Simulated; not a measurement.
# AlPH₄ (singlet): correlated methods under varied settings

What do other methods and options give for AlPH₄ (singlet) at this geometry, and how long do they take?

Program: an electronic-structure code, Gaussian basis. Level of theory: the settings change from run to run. These are calculated values, not measurements.

21 further runs of the same task are left out: 1 for a known fault of the program, 7 that didn't finish, 13 set aside as unsound or not needed. Runs told in other sessions of the task aren't counted.

## 1. What is computed

The geometry is a PBE0/def2-TZVP stationary point (not a proven minimum) of the parent state, kept for this charge and spin.

6 atoms, charge 0, spin multiplicity 1.

Atoms are counted from 1 here; the program's logs count them from 0.

Bond lengths: Al1–P2 2.445 Å, Al1–H3 1.666 Å, Al1–H4 1.595 Å, P2–H5 1.414 Å, P2–H6 1.417 Å. Angles: P2–Al1–H3 66.0°, P2–Al1–H4 109.9°, H3–Al1–H4 114.4°, Al1–P2–H5 105.2°, Al1–P2–H6 111.3°, H5–P2–H6 96.4°.

## 2. CCSDT(Q)/B on RHF/6-31G

Input file in.yaml:

```yaml
crystal:
  periodic: [false, false, false]
  atoms:
    - {symbol: Al, position_ang: [0.035572, -0.099368, 1.314200]}
    - {symbol: P, position_ang: [0.056378, 0.101792, -1.121922]}
    - {symbol: H, position_ang: [-1.211925, -0.903411, 0.557786]}
    - {symbol: H, position_ang: [-0.379300, 1.294008, 1.970397]}
    - {symbol: H, position_ang: [0.147375, -1.224328, -1.603666]}
    - {symbol: H, position_ang: [-1.240858, 0.365653, -1.627923]}
basis:
  gaussian: {orbitals: 6-31G, point_charges: [{charge: 1.00, position_ang: [3.862, 0.975, -0.341]}]}
magnetization: {spin_polarized: false}
correlation: {method: ccsdt_q_b, electrons: valence}
```

Run with:

```sh
dft run in.yaml --threads 1 --pin off --events-out ev --progress --plain --max-ram 2393MiB
```

The program printed, shortened:

```text
Functional definition: HF
  name "HF"
  cite "Fock, Z. Phys. 61, 126 (1930) doi:10.1007/BF01340294"
  parent pbe
[...]
745 factors; integrals over basis functions are off by at most 1.6e-7 eV
[...]
mean field -15911.94635080 eV, -584.7532428874 hartree, gradient 3.6e-6 eV, S^2 0.000000; 5 other end points of the search recorded, 0 dependent functions left out; unrestricted orbitals would lower it
determinant -15911.94635080 eV, -584.7532428874 hartree, with singles and doubles -15915.74322171 eV, -584.8927753196 hartree
determinant -15908.84168661 eV, -584.6391485827 hartree, with singles and doubles -15913.19468475 eV, -584.7991183139 hartree
10 core orbitals not correlated: weight in the atoms' cores, before any rotation towards them, 1.000 or more for the frozen orbitals, at most 0.000 for the correlated occupied ones
reference -15911.94635080 eV, -584.7532428874 hartree; 6, 6 occupied and 18, 18 virtual orbitals, 745 factors
second order -2.80855949 eV of doubles, -0.00000000 eV of singles
cycle   1  -3.43003601 eV  change   -6.2e-1 eV  update   8.6e-2
[...]
cycle  23  -3.87181427 eV  change    8.6e-7 eV  update   1.4e-6
perturbative correction -0.00154250 eV, -0.0000566859 hartree
Total energy: -15915.81970757 eV, -584.8955861232 hartree
```

Run time: 2.5 s. Hardware: 1 thread of Arm Neoverse V2, shared host.

From the report: correlation -3.8734 eV; T1 0.044; largest double amplitude 0.06.

## 3. BCCD(T) on RHF/cc-pVDZ

in.yaml: that of step 2 with these lines changed.

```diff
@@ -10,4 +10,5 @@
 basis:
-  gaussian: {orbitals: 6-31G, point_charges: [{charge: 1.00, position_ang: [3.862, 0.975, -0.341]}]}
+  gaussian: {orbitals: cc-pVDZ}
 magnetization: {spin_polarized: false}
-correlation: {method: ccsdt_q_b, electrons: valence}
+correlation: {method: bccd_t, electrons: outside_noble_gas}
+scf: {lower_state_search: light}
```

Same command.

The program printed, shortened:

```text
Functional definition: HF
  name "HF"
  cite "Fock, Z. Phys. 61, 126 (1930) doi:10.1007/BF01340294"
  parent pbe
[...]
545 factors; integrals over basis functions are off by at most 1.3e-3 eV
[...]
mean field -15914.40134646 eV, -584.8434623136 hartree, gradient 9.2e-6 eV, S^2 0.000000; 3 other end points of the search recorded, 0 dependent functions left out; unrestricted orbitals would lower it
[...]
unrestricted determinant -15915.68325335 eV, -584.8905715232 hartree, S^2 1.0211
10 core orbitals not correlated: weight in the atoms' cores, before any rotation towards them, 1.000 or more for the frozen orbitals, at most 0.000 for the correlated occupied ones
reference -15914.40134646 eV, -584.8434623136 hartree; 6, 6 occupied and 40, 40 virtual orbitals, 545 factors
second order -5.50142886 eV of doubles, -0.00000000 eV of singles
cycle   1  -6.34270109 eV  change   -8.4e-1 eV  update   8.8e-2
[...]
cycle  15  -6.81440659 eV  change    9.4e-6 eV  update   5.0e-6
perturbative correction -0.37077383 eV, -0.0136256870 hartree
Total energy: -15921.58652688 eV, -585.1075128237 hartree
```

It took 3.7 s on 1 thread of Arm Neoverse V2, shared host.

From the report: correlation -7.1852 eV; largest double amplitude 0.25.

## 4. MRCISD+Q(4,7)/STO-3G

in.yaml: that of step 3 with these lines changed.

```diff
@@ -10,5 +10,4 @@
 basis:
-  gaussian: {orbitals: cc-pVDZ}
-magnetization: {spin_polarized: false}
-correlation: {method: bccd_t, electrons: outside_noble_gas}
-scf: {lower_state_search: light}
+  gaussian: {orbitals: STO-3G}
+hamiltonian: {pseudopotentials: {relativity: scalar}}
+correlation: {method: fic_mrcisd_q, electrons: valence, active_space: {window: {electrons: 4, orbitals: 7}}}
```

The command is unchanged.

The program printed, shortened:

```text
Functional definition: HF
  name "HF"
  cite "Fock, Z. Phys. 61, 126 (1930) doi:10.1007/BF01340294"
  parent pbe
[...]
242 factors; integrals over basis functions are off by at most 3.7e-5 eV
[...]
mean field -15755.70439412 eV, -579.0114568838 hartree, gradient 1.7e-6 eV, S^2 0.000000; 1 other end points of the search recorded, 0 dependent functions left out; unrestricted orbitals would lower it
reference -15755.70439412 eV, -579.0114568838 hartree; 16, 16 occupied and 6, 6 virtual orbitals, 242 factors
state -15757.39082887 eV, -579.0734322180 hartree
contracted CI cycle   1: correlation 0.00000000 eV, 0.0000000000 hartree, residual 7.96e0 eV
contracted CI cycle   2: correlation -1.71629222 eV, -0.0630725756 hartree, residual 1.71e0 eV
contracted CI cycle   3: correlation -1.80124342 eV, -0.0661944748 hartree, residual 3.70e-1 eV
contracted CI cycle   4: correlation -1.80515466 eV, -0.0663382101 hartree, residual 1.02e-1 eV
[...]
contracted CI cycle   4: correlation -1.80860997 eV, -0.0664651906 hartree, residual 1.26e-1 eV
contracted CI cycle   5: correlation -1.80910452 eV, -0.0664833650 hartree, residual 4.81e-2 eV
contracted CI cycle   6: correlation -1.80918044 eV, -0.0664861550 hartree, residual 1.91e-2 eV
contracted CI cycle   7: correlation -1.80919133 eV, -0.0664865551 hartree, residual 6.38e-3 eV
contracted CI cycle   8: correlation -1.80919245 eV, -0.0664865961 hartree, residual 2.22e-3 eV
contracted CI cycle   9: correlation -1.80919258 eV, -0.0664866011 hartree, residual 7.16e-4 eV
state -15757.37469379 eV, -579.0728392647 hartree; corrected -15759.29062031 eV, -579.1432482655 hartree
state -15757.36002489 eV, -579.0723001926 hartree; corrected -15759.29962792 eV, -579.1435792890 hartree
WARN: the results are in doubt because another end's mean lies 0.031 eV lower, and its corrected mean 0.002 eV higher
Total energy: -15759.29962792 eV, -579.1435792890 hartree
Relativity: scalar
In doubt: another end's mean lies 0.031 eV lower, and its corrected mean 0.002 eV higher
```

It took 4.5 s on 1 thread of Arm Neoverse V2, shared host.

From the report: 441 determinants; active occupations 1.97, 1.24, 0.76, 0.03, 0.00, 0.00, 0.00. The program marks this result as in doubt; its last lines say why.

## 5. MP2 on RHF/STO-3G

in.yaml: that of step 4 with these lines changed.

```diff
@@ -11,3 +11,4 @@
   gaussian: {orbitals: STO-3G}
-hamiltonian: {pseudopotentials: {relativity: scalar}}
-correlation: {method: fic_mrcisd_q, electrons: valence, active_space: {window: {electrons: 4, orbitals: 7}}}
+magnetization: {spin_polarized: false}
+correlation: {method: mp2, electrons: valence}
+accuracy: high
```

Launched as before.

The program printed, shortened:

```text
Functional definition: HF
  name "HF"
  cite "Fock, Z. Phys. 61, 126 (1930) doi:10.1007/BF01340294"
  parent pbe
[...]
386 factors; integrals over basis functions are off by at most 7.6e-9 eV
[...]
mean field -15729.50241512 eV, -578.0485519161 hartree, gradient 2.8e-8 eV, S^2 0.000000; 1 other end points of the search recorded, 0 dependent functions left out; unrestricted orbitals would lower it
[...]
unrestricted determinant -15730.79061454 eV, -578.0958923714 hartree, S^2 1.0067
10 core orbitals not correlated: weight in the atoms' cores, before any rotation towards them, 1.000 or more for the frozen orbitals, at most 0.000 for the correlated occupied ones
reference -15729.50241512 eV, -578.0485519161 hartree; 6, 6 occupied and 6, 6 virtual orbitals, 386 factors
second order -2.10453788 eV of doubles, -0.00000000 eV of singles
Total energy: -15731.60695301 eV, -578.1258922568 hartree
```

Run time: 0.18 s. Hardware: 1 thread of Arm Neoverse V2, shared host.

## 6. CCSD(T) on UHF/6-31G*

in.yaml: that of step 5 with these lines changed.

```diff
@@ -10,5 +10,4 @@
 basis:
-  gaussian: {orbitals: STO-3G}
-magnetization: {spin_polarized: false}
-correlation: {method: mp2, electrons: valence}
-accuracy: high
+  gaussian: {orbitals: "6-31G*"}
+magnetization: {spin_polarized: true, initial_magnetization: 0}
+correlation: {method: ccsd_t, electrons: outside_noble_gas}
```

The command is unchanged.

The program printed, shortened:

```text
Functional definition: HF
  name "HF"
  cite "Fock, Z. Phys. 61, 126 (1930) doi:10.1007/BF01340294"
  parent pbe
[...]
458 factors; integrals over basis functions are off by at most 8.4e-4 eV
[...]
mean field -15914.64840917 eV, -584.8525417008 hartree, gradient 2.0e-6 eV, S^2 1.017990; 8 other end points of the search recorded, 0 dependent functions left out
determinant -15914.64840917 eV, -584.8525417008 hartree, with singles and doubles -15919.51649069 eV, -585.0314403969 hartree
determinant -15913.43915141 eV, -584.8081022977 hartree, with singles and doubles -15918.97685439 eV, -585.0116091289 hartree
determinant -15914.64840917 eV, -584.8525417008 hartree, with singles and doubles -15919.52164298 eV, -585.0316297402 hartree
determinant -15913.43915141 eV, -584.8081022977 hartree, with singles and doubles -15918.88803180 eV, -585.0083449588 hartree
10 core orbitals not correlated: weight in the atoms' cores, before any rotation towards them, 1.000 or more for the frozen orbitals, at most 0.000 for the correlated occupied ones
reference -15914.64840917 eV, -584.8525417008 hartree; 6, 6 occupied and 30, 30 virtual orbitals, 458 factors
second order -3.79994006 eV of doubles, -0.00000000 eV of singles
cycle   1  -4.87323457 eV  change   -7.6e-7 eV  update   4.5e-6
perturbative correction -0.14195925 eV, -0.0052169061 hartree
WARN: the results are in doubt because among natural orbitals full CI differs from the method by +0.115 eV
Total energy: -15919.66360298 eV, -585.0368466741 hartree
In doubt: among natural orbitals full CI differs from the method by +0.115 eV
```

It took 3.8 s on 1 thread of Arm Neoverse V2, shared host.

From the report: ⟨S²⟩ of the determinant 1.018 (pure singlet: 0.00); correlation -5.0152 eV; T1 0.031; largest double amplitude 0.05. The determinant of CCSD(T) (⟨S²⟩ 1.02) is far from a pure spin state, so its energy mixes those of several spin states; high orders of coupled cluster remove much of that, low ones don't. Mind the lines of doubt at the end of the log.

## 7. CCSD(T) on UHF/cc-pVDZ

in.yaml: that of step 6 with these lines changed.

```diff
@@ -10,4 +10,5 @@
 basis:
-  gaussian: {orbitals: "6-31G*"}
+  gaussian: {orbitals: cc-pVDZ}
 magnetization: {spin_polarized: true, initial_magnetization: 0}
 correlation: {method: ccsd_t, electrons: outside_noble_gas}
+scf: {lower_state_search: light}
```

The command is unchanged.

The program printed, shortened:

```text
Functional definition: HF
  name "HF"
  cite "Fock, Z. Phys. 61, 126 (1930) doi:10.1007/BF01340294"
  parent pbe
[...]
545 factors; integrals over basis functions are off by at most 1.3e-3 eV
[...]
mean field -15915.68325336 eV, -584.8905715232 hartree, gradient 2.7e-6 eV, S^2 1.021067; 8 other end points of the search recorded, 0 dependent functions left out
determinant -15915.68325336 eV, -584.8905715232 hartree, with singles and doubles -15921.68296226 eV, -585.1110567587 hartree
determinant -15914.40134646 eV, -584.8434623136 hartree, with singles and doubles -15921.10643285 eV, -585.0898696936 hartree
10 core orbitals not correlated: weight in the atoms' cores, before any rotation towards them, 1.000 or more for the frozen orbitals, at most 0.000 for the correlated occupied ones
reference -15915.68325336 eV, -584.8905715232 hartree; 6, 6 occupied and 40, 40 virtual orbitals, 545 factors
second order -4.81289039 eV of doubles, -0.00000000 eV of singles
cycle   1  -5.99995628 eV  change   -2.5e-4 eV  update   3.9e-3
[...]
cycle  13  -6.00376539 eV  change    6.5e-6 eV  update   6.1e-6
perturbative correction -0.16585809 eV, -0.0060951723 hartree
WARN: the results are in doubt because among natural orbitals full CI differs from the method by +0.108 eV
Total energy: -15921.85287683 eV, -585.1173010041 hartree
In doubt: among natural orbitals full CI differs from the method by +0.108 eV
```

Run time: 4.7 s. Hardware: 1 thread of Arm Neoverse V2, shared host.

From the report: ⟨S²⟩ of the determinant 1.021 (pure singlet: 0.00); correlation -6.1696 eV; T1 0.027; largest double amplitude 0.05. The determinant of CCSD(T) (⟨S²⟩ 1.02) is far from a pure spin state, so its energy mixes those of several spin states; high orders of coupled cluster remove much of that, low ones don't. Mind the lines of doubt at the end of the log.

## 8. The runs in one table

 † marks a result that the program doubts.

```tsv
level	correlated	functions	energy (eV)	time
CCSDT(Q)/B on RHF/6-31G (beside a point charge)	valence	34	-15915.8197	2.5 s
BCCD(T) on RHF/cc-pVDZ	outside noble gas	56	-15921.5865	3.7 s
MRCISD+Q(4,7)/STO-3G (relativity set) †	valence	22	-15759.2996	4.5 s
MP2 on RHF/STO-3G	valence	22	-15731.6070	0.18 s
CCSD(T) on UHF/6-31G* †	outside noble gas	46	-15919.6636	3.8 s
CCSD(T) on UHF/cc-pVDZ †	outside noble gas	56	-15921.8529	4.7 s
```

## 9. Summary of results

| quantity | value |
| --- | --- |
| runs | 6 |
| quickest | MP2 on RHF/STO-3G, 0.18 s |
| slowest | CCSD(T) on UHF/cc-pVDZ †, 4.7 s |

Total energies in different bases, with other cores or another treatment of relativity can't be set against each other. CCSD(T) on UHF/cc-pVDZ † took 26 times as long as MP2 on RHF/STO-3G; the jobs differ in more than the method.
